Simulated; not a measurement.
# C₃H₃N: one species, many methods

How much do the methods differ for C₃H₃N? The plan is to run it at one geometry with functionals of several rungs and with coupled cluster, and see how far each lands from CCSD(T) at the basis-set limit for the atomisation energy.

Program: an electronic-structure code, Gaussian basis. Level of theory: functionals in def2-TZVPP, the program's frozen cores in correlated methods. These are calculated values, not measurements.

Plan: LDA (SPW92), PBE-D4, revPBE-D4, BLYP-D4, r2SCAN-D4, B97M-V, PBE0-D4, B3LYP-D4, r2SCANh-D4, r2SCAN0-D4, HSE06-D4, BHLYP-D4, CAM-B3LYP-D4, LC-ωPBE, ωB97X-V, ωB97M-V, B2PLYP, PBE-QIDH; CCSD(T)/def2-SVP; CCSD(T)/def2-TZVPP; MP2/def2-QZVPP; extrapolation to the limit; RPA on PBE.

## (1) The relaxed structure

An earlier PBE0-D4 in a triple-zeta def2 set relaxation fixed the geometry.

SMILES `C=CC#N`, 7 atoms, charge 0, spin multiplicity 1.

Atoms are counted from 1 here; the program's logs count them from 0.

Bond lengths: C1–C2 1.329 Å, C1–H5 1.083 Å, C1–H6 1.083 Å, C2–C3 1.423 Å, C2–H7 1.085 Å, C3–N4 1.152 Å. Angles: C2–C1–H5 121.6°, C2–C1–H6 120.6°, H5–C1–H6 117.8°, C1–C2–C3 122.7°, C1–C2–H7 121.5°, C3–C2–H7 115.8°, C2–C3–N4 178.9°.

## (2) LDA

This LDA is Slater exchange with PW92 correlation.

The input, in.yaml:

```yaml
crystal:
  periodic: [false, false, false]
  atoms:
    - {symbol: C, position_ang: [-0.532304, 0.819550, -0.356884]}
    - {symbol: C, position_ang: [0.380810, 0.095684, 0.282660]}
    - {symbol: C, position_ang: [0.422390, -1.325437, 0.212475]}
    - {symbol: N, position_ang: [0.473428, -2.475338, 0.168860]}
    - {symbol: H, position_ang: [-1.296075, 0.356483, -0.969477]}
    - {symbol: H, position_ang: [-0.532226, 1.899447, -0.279046]}
    - {symbol: H, position_ang: [1.145177, 0.561509, 0.895711]}
basis:
  gaussian: {orbitals: def2-TZVPP}
hamiltonian: {xc: lda}
output: {orbitals: {seedname: orbitals}}
```

Command:

```sh
$ dft run in.yaml --threads 4 --pin off --events-out ev --progress --plain --max-ram 10444MiB
```

The runs that follow: PBE-D4 (GGA); revPBE-D4 (GGA); BLYP-D4 (GGA); r2SCAN-D4 (meta-GGA); B97M-V (meta-GGA); PBE0-D4 (hybrid); B3LYP-D4 (hybrid); r2SCANh-D4 (hybrid); r2SCAN0-D4 (hybrid); HSE06-D4 (hybrid); BHLYP-D4 (hybrid); CAM-B3LYP-D4 (range-separated); LC-ωPBE (range-separated); ωB97X-V (range-separated); ωB97M-V (range-separated); B2PLYP (double hybrid); PBE-QIDH (double hybrid); CCSD(T) in def2-SVP; CCSD(T) in def2-TZVPP; MP2 in def2-QZVPP; RPA on PBE orbitals.

Before running them: what should the planned runs give, taken together? Wanted: atomisation energy, CCSD(T)/CBS; farthest beyond LDA; mean size of error, GGA; mean size of error, meta-GGA; mean size of error, hybrid; mean size of error, range-separated; mean size of error, double hybrid; gap, smallest and largest; T1 diagnostic.

As calculated:

```
                               quantity                                                  value
        atomisation energy, CCSD(T)/CBS                                          3177.0 kJ/mol
 functionals within 15.9 kJ/mol (0.5 %)  r2SCAN-D4, B97M-V, LC-ωPBE, ωB97X-V, B2PLYP, PBE-QIDH
                    farthest beyond LDA                                 PBE-D4 (+142.7 kJ/mol)
                mean size of error, GGA                                            83.9 kJ/mol
           mean size of error, meta-GGA                                            12.4 kJ/mol
             mean size of error, hybrid                                            52.0 kJ/mol
    mean size of error, range-separated                                            13.7 kJ/mol
      mean size of error, double hybrid                                             3.4 kJ/mol
              gap, smallest and largest                  4.63 eV (BLYP-D4), 11.76 eV (LC-ωPBE)
                          T1 diagnostic                                                 0.0135
triples share of the correlation energy                                                  4.9 %
```

**Reading.** LDA overbinds by 505.1 kJ/mol (16 %). PBE-D4 misses by +142.7 kJ/mol. Double hybrids carry the basis error of their MP2 part in triple zeta, and no dispersion term here, so their miss is partly the set-up's. The rungs double hybrid, meta-GGA, range-separated miss on average by less than the doubt on the reference (15.9 kJ/mol), so they tie; GGA functionals have the largest mean beyond LDA (83.9 kJ/mol). Misses under about 15.9 kJ/mol are within the doubt on the reference itself, which lacks core-valence correlation, relativity and higher excitations. Hartree-Fock recovers 70 % of the binding; the rest is correlation. CCSD(T) in def2-SVP is off by -132.3 kJ/mol, worse than the median functional, from the basis alone. The gap grows from 4.6 to 11.8 eV across the functionals, mostly with the share of exact exchange. Against the measured enthalpy of formation, CCSD(T)/CBS is off by +23.2 kJ/mol and PBE-D4 by -119.5 kJ/mol. Left out at every level are anharmonicity, which would lower the calculated values a little, and the spin-orbit lowering of the C atoms, which would raise them a little; core-valence correlation, missing in the reference, would lower it. The restricted reference is unstable towards a spin-broken one.

**Sources of the measured values.**

Vinyl cyanide (C₃H₃N), free molecule: rotational constants, level spacings and dipole moment

Q: What are the rotational constants of the ground vibrational state?
A: For the main isotopologue in the gas, rotational spectroscopy gives A = 49850.69655 ± 0.00043 MHz, B = 4971.212565 ± 0.000037 MHz and C = 4513.828516 ± 0.000039 MHz, quoted from earlier work [1]. These constants include zero-point motion, whose effect is far larger than the stated uncertainties. A calculated equilibrium geometry therefore needs a vibrational correction before the comparison means anything at this precision.

Q: How do the constants change when the molecule vibrates?
A: Coupled fits to laboratory spectra, largely broadband and taken at room temperature, show shifts in both directions [1]. In the ν₁₀ state all three constants fall, to A = 49550.03 ± 0.63, B = 4965.6692 ± 0.0098 and C = 4509.6228 ± 0.0013 MHz [1]. In the combination state ν₁₁ + ν₁₅ they rise, to 49890.72 ± 0.61, 4992.6723 ± 0.0070 and 4531.6029 ± 0.0013 MHz [1]. The largest changes are in A, which is 51864.336 ± 0.036 MHz in 2ν₁₅ but 47990.329 ± 0.047 MHz in 3ν₁₁ [1]. The ν₁₄ state lies between these two, at 50344.872 ± 0.021 MHz [1].

Q: Which vibrational energies are known from the same spectra?
A: Perturbations in the rotational spectrum fix the spacings between interacting levels very closely. The ν₁₁ + ν₁₅ level lies 2.391494 ± 0.000005 cm⁻¹ above ν₁₀, and 2ν₁₁ + ν₁₅ lies 6.44502 ± 0.00003 cm⁻¹ above ν₁₀ + ν₁₁ [1]. Above 2ν₁₅, ν₁₄ follows at 18.31812 ± 0.00002 cm⁻¹ and 3ν₁₁ at 23.16415 ± 0.00003 cm⁻¹ [1]. These are differences between anharmonic levels, not fundamental frequencies. Harmonic calculations can easily err by more than the smaller gaps, and may even reverse the order of the levels.

Q: What is the dipole moment?
A: The larger component, μₐ, is 3.815 ± 0.012 D from earlier laboratory work [2]. The smaller one, μ_b, is less settled: laboratory determinations quoted from 1985 and 2011 gave 0.894 ± 0.068 D and 0.687 ± 0.008 D [2]. Relative intensities of a-type and b-type lines from the cold interstellar cloud TMC-1 give 0.80 ± 0.03 D, with μₐ held at the laboratory value [2].

Q: Which value of μ_b suits a comparison best?
A: The astronomical study finds that the previously derived μ_b cannot reproduce its b-type intensities [2]. Its own result lies between the 1985 and 2011 values, and differs from the 2011 one by more than the combined uncertainties. Until the disagreement is resolved, a calculated μ_b is better set against the range of these three values than against the one with the smallest stated error.

Sources

[1] "Laboratory Characterization and Astrophysical Detection of Vibrationally Excited States of Vinyl Cyanide in Orion-KL" (2014, arXiv:1407.4363)
[2] "CN and CCH derivatives of ethylene and ethane: Confirmation of the detection of CH$_3$CH$_2$CCH in TMC-1" (2024, arXiv:2404.07585)

From CRC Handbook of Chemistry and Physics, for the gas of C3H3N at 298.15 K: enthalpy of formation 180.6 kJ/mol.

Timing: 23 of the runs behind this (inputs of 7 atoms) took 0.5 to 30 s of wall time each (median 1.6 s), on 4 threads of Arm Neoverse V1. For example: revPBE-D4/def2-TZVPP single point, 0.7 s; PBE-D4/def2-TZVPP single point, 0.9 s; CAM-B3LYP-D4/def2-TZVPP single point, 1.1 s; r2SCAN-D4/def2-TZVPP single point, 1.8 s; wB97M-V/def2-TZVPP single point, 3.1 s; PBE0-D4/def2-TZVP vibrational analysis, 30 s. The times give a sense of scale, and aren't a controlled comparison. The hosts were shared with other jobs. The program was a development build.
